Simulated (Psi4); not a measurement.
# C2H3N (isocyanomethane), step by step

Aim: a structure relaxation (B97-3c/def2-mTZVP), then vibrational wavenumbers of C2H3N (isocyanomethane). 

The results are computed with Psi4 1.11.

**The experiment to reproduce.**

From NIST CCCBDB, for the gas: dipole moment 3.85 D.

The results are compared with them further down.

**1. Starting point**

The species is C2H3N (6 atoms), meant as a singlet with charge 0. As SMILES, `[C-]#[N+]C`. The shape is that of a GFN2-xTB optimisation. The run starts from this shape.

Bond lengths: C1–N2 1.161 Å, N2–C3 1.396 Å, C3–H4 1.091 Å, C3–H5 1.091 Å, C3–H6 1.091 Å. Angles: C1–N2–C3 179.8°, N2–C3–H4 109.4°, N2–C3–H5 109.5°, N2–C3–H6 109.4°, H4–C3–H5 109.5°, H4–C3–H6 109.5°, H5–C3–H6 109.5°.

**2. A geometry optimisation at B97-3c/def2-mTZVP (density fitting) (run 1)**

Input file c2h3n.py:

```python
import psi4

psi4.set_memory(1600000000)
psi4.set_num_threads(1)
psi4.set_output_file('psi4.out', False)

geom = psi4.geometry("""
C      0.795140    -1.710370     0.877810
N      0.349100    -0.756470     0.387710
C     -0.182290     0.392490    -0.201380
H     -1.130340     0.148150    -0.683830
H      0.517240     0.775730    -0.946310
H     -0.348860     1.150470     0.566000
""")

psi4.set_options(dict(geom_maxiter=60))

e_tot = psi4.optimize("B97-3C", molecule=geom)
print(f'total energy {e_tot:.8f} hartree = {e_tot * 27.211386:.5f} eV')
print(geom.to_string(dtype='xyz', units='Angstrom'))
```

Launch:

```bash
$ python c2h3n.py
```

psi4.out:

```text
Psi4 1.11 release

gradient() will perform analytic gradient computation.

   => Loading Basis Set <=

    Name: DEF2-MTZVP
    Role: ORBITAL
    Keyword: BASIS

   => B973C: Empirical Dispersion <=

        s6 =       1.000000
        s8 =       1.500000
        a1 =       0.370000
        a2 =       4.100000
        s9 =       1.000000

         ---------------------------------------------------------
                                   SCF
                              RKS Reference
                        1 Threads,   1525 MiB Core
         ---------------------------------------------------------

  ==> Geometry <==

    Molecular point group: c1
    Full point group: C1

    Geometry (in Angstrom), charge = 0, multiplicity = 1:

       Center              X                  Y                   Z               Mass
    ------------   -----------------  -----------------  -----------------  -----------------
         C            0.520362178956    -1.117659083062     0.573767248032    12.000000000000
         N            0.074322178956    -0.163759083062     0.083667248032    14.003074004430
         C           -0.457067821044     0.985200916938    -0.505422751968    12.000000000000
         H           -1.405117821044     0.740860916938    -0.987872751968     1.007825032230
         H            0.242462178956     1.368440916938    -1.250352751968     1.007825032230
         H           -0.623637821044     1.743180916938     0.261957248032     1.007825032230

  Running in c1 symmetry.

  Rotational constants: A =      5.26412  B =      0.34452  C =      0.34451 [cm^-1]
  Rotational constants: A = 157814.37663  B =  10328.30772  C =  10328.27279 [MHz]
  Nuclear repulsion =   60.646268190569032

  Charge       = 0
  Multiplicity = 1
  Electrons    = 22
  Nalpha       = 11
  Nbeta        = 11

  ==> Algorithm <==

  SCF Algorithm Type is DF.
  DIIS enabled.
  MOM disabled.
  Fractional occupation disabled.
  Guess Type is SAD.
  Energy threshold   = 1.00e-08
  Density threshold  = 1.00e-08
  Integral threshold = 1.00e-12

  ==> Primary Basis <==

  Basis Set: DEF2-MTZVP
    Blend: DEF2-MTZVP
    Number of shells: 36
    Number of basis functions: 66
    Number of Cartesian functions: 69
    Spherical Harmonics?: true
    Max angular momentum: 2

  ==> DFT Potential <==

   => LibXC <=

    Version 7.1.2

   => Composite Functional: B973C <=

    Deriv               =              1
    GGA                 =           TRUE
    Meta                =          FALSE

    Exchange Hybrid     =          FALSE
    MP2 Hybrid          =          FALSE

   => Exchange-Correlation Functionals <=

   => LibXC Density Thresholds  <==

    XC_GGA_XC_B97_3C:  1.00E-14

   => Molecular Quadrature <=

    Radial Scheme          =       TREUTLER
    Pruning Scheme         =           NONE
    Nuclear Scheme         =       TREUTLER

    Blocking Scheme        =         OCTREE
    BS radius alpha        =              1
    Pruning alpha          =              1
    Radial Points          =             75
    Spherical Points       =            302
    Total Points           =         130230
    Total Blocks           =           1035
    Max Points             =            256
    Max Functions          =             65
    Weights Tolerance      =       1.00E-15

   => Loading Basis Set <=

    Name: (DEF2-MTZVP AUX)
    Role: JKFIT
    Keyword: DF_BASIS_SCF

  ==> Integral Setup <==

  DFHelper Memory: AOs need 0.011 GiB; user supplied 0.894 GiB.
  SCF_SUBTYPE=INCORE selected. In-core MEM_DF algorithm will be used.
  Using in-core AOs.

  ==> MemDFJK: Density-Fitted J/K Matrices <==

    J tasked:                   Yes
    K tasked:                    No
    wK tasked:                   No
    Memory [MiB]:               915
    Algorithm:                 Core
    Schwarz Cutoff:           1E-12
    Mask sparsity (%):       0.4132
    Fitting Condition:        1E-10

   => Auxiliary Basis Set <=

  Basis Set: (DEF2-MTZVP AUX)
    Blend: DEF2-UNIVERSAL-JKFIT
    Number of shells: 93
    Number of basis functions: 281
    Number of Cartesian functions: 331
    Spherical Harmonics?: true
    Max angular momentum: 4

  Cached 100.0% of DFT collocation blocks in 0.224 [GiB].

  Minimum eigenvalue in the overlap matrix is 8.2564862377E-04.
  Reciprocal condition number of the overlap matrix is 1.1620443666E-04.
    Using symmetric orthogonalization.

  ==> Pre-Iterations <==

  SCF Guess: Superposition of Atomic Densities via on-the-fly atomic UHF (no occupation information).

   -------------------------
    Irrep   Nso     Nmo
   -------------------------
     A         66      66
   -------------------------
    Total      66      66
   -------------------------

  ==> Iterations <==

                           Total Energy        Delta E     RMS |[F,P]|

[... 2 lines left out ...]
   @DF-RKS iter   2:  -131.86157247675106    4.84060e-01   1.87898e-02 ADIIS/DIIS
[... 2 lines left out ...]
   @DF-RKS iter   5:  -132.64553312598403   -4.43488e-03   2.42872e-04 ADIIS/DIIS
[... 2 lines left out ...]
   @DF-RKS iter   8:  -132.64565070023383   -1.53256e-06   2.14240e-06 DIIS
[... 2 lines left out ...]
   @DF-RKS iter  11:  -132.64565071261805   -1.67688e-12   5.10797e-09 DIIS
[... 32 lines left out ...]
  @DF-RKS Final Energy:  -132.64565071261805
[... 5 lines left out ...]
    Two-Electron Energy =                 123.0987446033342820
[... 2 lines left out ...]
    VV10 Nonlocal Energy =                  0.0000000000000000
[... 16 lines left out ...]
 Dipole Y            :         -2.3434734            3.6120606            1.2685873
[... 125 lines left out ...]
	                                 ==> Convergence Check <==
[... 8 lines left out ...]
	  Convergence Criteria     1.00e-06 *    3.00e-04 *             o    1.20e-03 *             o~
[... 136 lines left out ...]
   @DF-RKS iter   0:  -132.63896533416644   -1.32639e+02   5.48759e-04
[... 2 lines left out ...]
   @DF-RKS iter   3:  -132.64606511161014   -1.08887e-03   2.60522e-05 DIIS
[... 2 lines left out ...]
   @DF-RKS iter   6:  -132.64606705286167   -4.46312e-09   3.99181e-07 DIIS
[... 2 lines left out ...]
  Energy and wave function converged.
[... 16 lines left out ...]
    Nuclear Repulsion Energy =             60.2598865095052432
[... 2 lines left out ...]
    DFT Exchange-Correlation Energy =     -18.6724779157841176
[... 2 lines left out ...]
    Total Energy =                       -132.6460670532153188
[... 16 lines left out ...]
 Dipole Z            :          1.2277473           -1.8807244           -0.6529771
[... 95 lines left out ...]
	Measures of convergence in internal coordinates in au.
[... 79 lines left out ...]
    Weights Tolerance      =       1.00E-15
[... 22 lines left out ...]
   @DF-RKS iter   1:  -132.64607371499221   -8.67240e-04   4.15460e-05 DIIS
[... 2 lines left out ...]
   @DF-RKS iter   4:  -132.64607720112213   -5.13246e-07   2.15598e-06 DIIS
[... 2 lines left out ...]
   @DF-RKS iter   7:  -132.64607721081995   -9.72022e-12   6.43794e-09 DIIS
[... 13 lines left out ...]
  @DF-RKS Final Energy:  -132.64607721081995
[... 5 lines left out ...]
    Two-Electron Energy =                 122.6947544857550128
[... 2 lines left out ...]
    VV10 Nonlocal Energy =                  0.0000000000000000
[... 16 lines left out ...]
 Dipole Y            :         -2.3887668            3.6608128            1.2720461
[... 94 lines left out ...]
	                                 ==> Convergence Check <==
[... 8 lines left out ...]
	  Convergence Criteria     1.00e-06 *    3.00e-04 *             o    1.20e-03 *             o
[... 94 lines left out ...]
   @DF-RKS iter   0:  -132.64575921816493   -1.32646e+02   2.51605e-05
[... 2 lines left out ...]
   @DF-RKS iter   3:  -132.64607779597725   -2.15665e-06   3.47086e-06 DIIS
[... 2 lines left out ...]
   @DF-RKS iter   6:  -132.64607782804498   -3.42482e-11   2.40961e-08 DIIS
[... 27 lines left out ...]
    Final Occupation by Irrep:
[... 4 lines left out ...]

  @DF-RKS Final Energy:  -132.64607782804643

   => Energetics <=

    Nuclear Repulsion Energy =             60.2250854246397580
    One-Electron Energy =                -296.8612868849132269
    Two-Electron Energy =                 122.6851736592073081
    DFT Exchange-Correlation Energy =     -18.6711661223172456
    Empirical Dispersion Energy =          -0.0238839046630369
    VV10 Nonlocal Energy =                  0.0000000000000000
    Total Energy =                       -132.6460778280464297

Computation Completed

Properties will be evaluated at   0.000000,   0.000000,   0.000000 [a0]

Properties computed using the SCF density matrix

 Multipole Moments:

 ------------------------------------------------------------------------------------
     Multipole            Electronic (a.u.)      Nuclear  (a.u.)        Total (a.u.)
 ------------------------------------------------------------------------------------

 L = 1.  Multiply by 2.5417464519 to convert [e a0] to [Debye]
 Dipole X            :          1.1068011           -1.6972690           -0.5904679
 Dipole Y            :         -2.3871694            3.6596057            1.2724362
 Dipole Z            :          1.2245209           -1.8773580           -0.6528371
 Magnitude           :                                                    1.5472371

 ------------------------------------------------------------------------------------

	total time  =          2 seconds =       0.03 minutes

         ------------------------------------------------------------
                                   SCF GRAD
         ------------------------------------------------------------

  ==> Geometry <==

    Molecular point group: c1
    Full point group: C1

    Geometry (in Angstrom), charge = 0, multiplicity = 1:

       Center              X                  Y                   Z               Mass
    ------------   -----------------  -----------------  -----------------  -----------------
         C            0.524460741549    -1.128358477727     0.579092399864    12.000000000000
         N            0.076298340567    -0.166302914028     0.085131200015    14.003074004430
         C           -0.461461019314     0.994609994775    -0.510268537712    12.000000000000
         H           -1.406957183736     0.761467315547    -0.993931542267     1.007825032230
         H            0.228159690736     1.384989247242    -1.254776476499     1.007825032230
         H           -0.631445275198     1.756734647891     0.246391371343     1.007825032230

  Nuclear repulsion =   60.225085424639758

   => Molecular Quadrature <=

    Radial Scheme          =       TREUTLER
    Pruning Scheme         =           NONE
    Nuclear Scheme         =       TREUTLER

    Blocking Scheme        =         OCTREE
    BS radius alpha        =              1
    Pruning alpha          =              1
    Radial Points          =             75
    Spherical Points       =            302
    Total Points           =         130252
    Total Blocks           =           1046
    Max Points             =            256
    Max Functions          =             65
    Weights Tolerance      =       1.00E-15

  -Total Gradient:
     Atom            X                  Y                   Z
    ------   -----------------  -----------------  -----------------
       1        0.000098377503    -0.000118706288     0.000070318050
       2       -0.000182931904     0.000223196563    -0.000129420500
       3        0.000089199442    -0.000121123502     0.000067492338
       4       -0.000009652540     0.000004517206    -0.000006818756
       5        0.000007308166     0.000015651083    -0.000013869904
       6       -0.000010543380     0.000018410430    -0.000000744807

	total time  =          0 seconds =       0.00 minutes

    			-----------------------------------------

    			 OPTKING 3.0: for geometry optimizations

    			        with contributions from

    			-----------------------------------------

	                            ===> Fragment 1 <==

	 Z (Atomic Numbers)          Masses                          Geom
	       6.000000            12.000000          0.99108717 -2.13228849  1.09432604
	       7.000000            14.003074          0.14418297 -0.31426696  0.16087465
	       6.000000            12.000000         -0.87203494  1.87954049 -0.96426779
	       1.000000             1.007825         -2.65876375  1.43896468 -1.87825840
	       1.000000             1.007825          0.43115933  2.61725036 -2.37118389
	       1.000000             1.007825         -1.19325863  3.31974736  0.46561221

	 - Coordinate -           - BOHR/RAD -       - ANG/DEG -
	 R(1,2)           =         2.212189           1.170640
	 R(2,3)           =         2.666727           1.411171
	 R(3,4)           =         2.054723           1.087312
[... 9 lines of this table left out ...]
	 B(5,3,6)         =         1.900744         108.904635

	        --- Internal Coordinate Step in ANG or DEG, aJ/ANG or AJ/DEG ---
	-------------------------------------------------------------------------------
	           Coordinate      Previous         Force          Change          New
	           ----------      --------        ------          ------        ------
	               R(1,2)       1.17064       -0.00140       -0.00007       1.17057
	               R(2,3)       1.41117        0.00111        0.00022       1.41139
	               R(3,4)       1.08731       -0.00007       -0.00002       1.08729
[... 9 lines of this table left out ...]
	             B(5,3,6)     108.90463        0.00000        0.00761     108.91224
	-------------------------------------------------------------------------------

	                                 ==> Convergence Check <==

	Measures of convergence in internal coordinates in au.

	Criteria marked as inactive (o), active & met (*), and active & unmet ( ).

	----------------------------------------------------------------------------------------------
	   Step    Total Energy     Delta E     Max Force     RMS Force      Max Disp      RMS Disp
	----------------------------------------------------------------------------------------------
	  Convergence Criteria     1.00e-06 *    3.00e-04 *             o    1.20e-03 *             o
	----------------------------------------------------------------------------------------------
	     4    -132.64607783   -6.17e-07 *    1.69e-04 *    6.49e-05 o    4.32e-04 *    1.95e-04 o  ~
	----------------------------------------------------------------------------------------------

Next Geometry in Ang
	Fragment 1 (Ang)

	    C   0.5243128047  -1.1284358939   0.5791130617
	    N   0.0765074500  -0.1662922578   0.0851671214
	    C  -0.4614938228   0.9947253902  -0.5103286932
	    H  -1.4069527606   0.7613724251  -0.9939179570
	    H   0.2281234571   1.3850445196  -1.2548203588
	    H  -0.6314418338   1.7567256305   0.2464252405

    Final optimized geometry and variables:
    Molecular point group: c1
    Full point group: C1

    Geometry (in Angstrom), charge = 0, multiplicity = 1:

    C            0.524460741549    -1.128358477727     0.579092399864
    N            0.076298340567    -0.166302914028     0.085131200015
    C           -0.461461019314     0.994609994775    -0.510268537712
    H           -1.406957183736     0.761467315547    -0.993931542267
    H            0.228159690736     1.384989247242    -1.254776476499
    H           -0.631445275198     1.756734647891     0.246391371343

[set-up sections that repeat, and orbital energies of the middle runs, are left out above]
```

On the terminal:

```text
Optimizer: Optimization complete!
total energy -132.64607783 hartree = -3609.48363 eV
6
0 1 C2H3N
C                     0.524460741549    -1.128358477727     0.579092399864
N                     0.076298340567    -0.166302914028     0.085131200015
C                    -0.461461019314     0.994609994775    -0.510268537712
H                    -1.406957183736     0.761467315547    -0.993931542267
H                     0.228159690736     1.384989247242    -1.254776476499
H                    -0.631445275198     1.756734647891     0.246391371343
```

It took 13 s on 1 thread of Intel Xeon 6975P-C (Granite Rapids), shared host; peak memory 0.48 GiB.

Step by step:

```csv
step,energy from the first frame kept (eV),largest force (eV/Å)
0,0.0000,0.9706
1,-0.0113,0.1268
2,-0.0116,0.0389
3,-0.0116,0.0163
```

After the run. Bond lengths: C1–N2 1.171 Å, N2–C3 1.411 Å, C3–H4 1.087 Å, C3–H5 1.087 Å, C3–H6 1.087 Å. Angles: C1–N2–C3 179.9°, N2–C3–H4 110.0°, N2–C3–H5 110.0°, N2–C3–H6 110.0°, H4–C3–H5 108.9°, H4–C3–H6 108.9°, H5–C3–H6 108.9°.

(Part 1 of 2 ends here.)
